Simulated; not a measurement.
# SiH₂Cl (doublet): inputs that go wrong at distance Cl1–H2 along a hydrogen transfer = 1.386 Å

2 inputs are run for SiH₂Cl (doublet) as typed; the log has to tell whether the result can be used and what must change.

Method: the settings change from run to run; program: unnamed code, Gaussian basis.

8 further runs of the same task are left out: 8 that didn't finish.

### 1 What is computed

The geometry derives from fragments relaxed apart (PBE0/def2-TZVP) and kept rigid, so it is no stationary point. A hydrogen atom is moved between rigid fragments.

4 atoms, charge 0, spin multiplicity 2.

Atoms are counted from 1 here; the program's logs count them from 0.

Bond lengths: Cl1–H2 1.386 Å, Si3–H4 1.532 Å.

Coordinates:

```
Cl   -1.5683    0.0227    0.0000
H    -0.1823    0.0227    0.0000
Si    1.9037    0.0227    0.0000
H     2.3001   -1.4568    0.0000
```

### 2 Attempt 1

The input, in.yaml:

```yaml
crystal:
  periodic: [false, false, false]
  atoms:
    - {symbol: Cl, position_ang: [-1.568301, 0.022748, 0.000000]}
    - {symbol: H, position_ang: [-0.182301, 0.022748, 0.000000]}
    - {symbol: Si, position_ang: [1.903699, 0.022748, 0.000000]}
    - {symbol: H, position_ang: [2.300133, -1.456765, 0.000000]}
basis:
  gaussian: {orbitals: cc-pVDZ}
magnetization: {spin_polarized: false, initial_magnetization: 1}
correlation: {active_space: {ras: {orbitals: [16, 1, 29], electrons: 53, max_holes: 2, max_particles: 2}, fixed_orbitals: true}}
```

On the command line:

```bash
$ dft run in.yaml --threads 1 --pin off --events-out ev --progress --plain --max-ram 2393MiB
```

Standard output:

```text
Functional definition: HF
  name "HF"
  cite "Fock, Z. Phys. 61, 126 (1930) doi:10.1007/BF01340294"
  parent pbe
  exchange = exact_x
  correlation = 0
468 factors; integrals over basis functions are off by at most 1.6e-3 eV
mean field evaluation 1: about -20393.9067 eV, gradient 1.3e1 eV
mean field evaluation 2: about -20393.9260 eV, gradient 1.3e1 eV
mean field evaluation 4: about -20394.9435 eV, gradient 1.4e0 eV
mean field evaluation 8: about -20394.9635 eV, gradient 2.8e-3 eV
mean field evaluation 16: about -20394.7443 eV, gradient 1.6e-1 eV
mean field evaluation 32: about -20394.9634 eV, gradient 5.6e-2 eV
mean field -20394.96349683 eV, -749.5010843057 hartree, gradient 1.7e-6 eV, S^2 0.750000; 6 other end points of the search recorded, 0 dependent functions left out
reference -20394.96349683 eV, -749.5010843057 hartree; 17, 16 occupied and 29, 30 virtual orbitals, 468 factors
Error: 53 electrons in 46 orbitals form no window around the highest filled level of the reference
```

It took 1.3 s on 1 thread of Intel Xeon Platinum 8375C at 2.90GHz, shared host.

**Diagnosis.** The run stopped with an error. The electron count of the restricted space is wrong. To mend it, count the correlated electrons again.

### 3 Attempt 2

The input, in.yaml:

```yaml
crystal:
  periodic: [false, false, false]
  atoms:
    - {symbol: Cl, position_ang: [-1.568301, 0.022748, 0.000000]}
    - {symbol: H, position_ang: [-0.182301, 0.022748, 0.000000]}
    - {symbol: Si, position_ang: [1.903699, 0.022748, 0.000000]}
    - {symbol: H, position_ang: [2.300133, -1.456765, 0.000000]}
basis:
  gaussian: {orbitals: def2-TZVPP, fitting: {mean_field: def2-universal-jkfit}}
magnetization: {spin_polarized: false, initial_magnetization: 1}
correlation: {method: ccsdtq, electrons: all, diis_vectors: 4}
```

Same command.

Standard output:

```text
Functional definition: HF
  name "HF"
  cite "Fock, Z. Phys. 61, 126 (1930) doi:10.1007/BF01340294"
  parent pbe
  exchange = exact_x
  correlation = 0
292 factors; integrals over basis functions are off by at most 1.4e0 eV
mean field evaluation 1: about -20394.2160 eV, gradient 1.3e1 eV
mean field evaluation 2: about -20395.1508 eV, gradient 6.9e0 eV
mean field evaluation 4: about -20395.3113 eV, gradient 4.7e-1 eV
mean field evaluation 8: about -20394.2172 eV, gradient 1.3e1 eV
mean field evaluation 16: about -20395.0886 eV, gradient 2.5e-6 eV
mean field evaluation 32: about -20395.0886 eV, gradient 2.9e-6 eV
mean field evaluation 64: about -20395.0886 eV, gradient 4.5e-4 eV
mean field evaluation 96: about -20391.8350 eV, gradient 1.2e-1 eV
mean field -20395.31379333 eV, -749.5139574646 hartree, gradient 1.1e-6 eV, S^2 0.750000; 7 other end points of the search recorded, 0 dependent functions left out
mean field evaluation 128: about -20395.4522 eV, gradient 3.2e-1 eV
mean field evaluation 160: about -20395.4560 eV, gradient 6.0e-1 eV
determinant -20395.31379333 eV, -749.5139574646 hartree, with singles and doubles -20413.19591464 eV, -750.1711133018 hartree
determinant -20395.08855775 eV, -749.5056802096 hartree, with singles and doubles -20412.96737393 eV, -750.1627145856 hartree
determinant -20391.83482661 eV, -749.3861077958 hartree, with singles and doubles -20409.94285967 eV, -750.0515657366 hartree
determinant -20395.31379333 eV, -749.5139574646 hartree, with singles and doubles -20413.12864573 eV, -750.1686412149 hartree
determinant -20395.08855775 eV, -749.5056802096 hartree, with singles and doubles -20412.89657023 eV, -750.1601125978 hartree
Error: SIGTERM received: run cancelled behind 168 evaluations of the mean field
```

Wall time 92 s (1 thread of Intel Xeon Platinum 8375C at 2.90GHz, shared host).

Diagnosis: The run was cut at its time limit. The job is too large for the time given. Cure: a smaller basis or space, or a lower level; a longer limit helps only where the log shows it near its end.

### 4 Summary

```csv
attempt,level,ended,cause,time
1,CISD/cc-pVDZ,stopped by an error,the electron count of the restricted space is wrong,1.3 s
2,CCSDTQ on ROHF/def2-TZVPP,cut at its time limit,the job is too large for the time given,92 s
```

1 stopped by an error, 1 cut at its time limit.
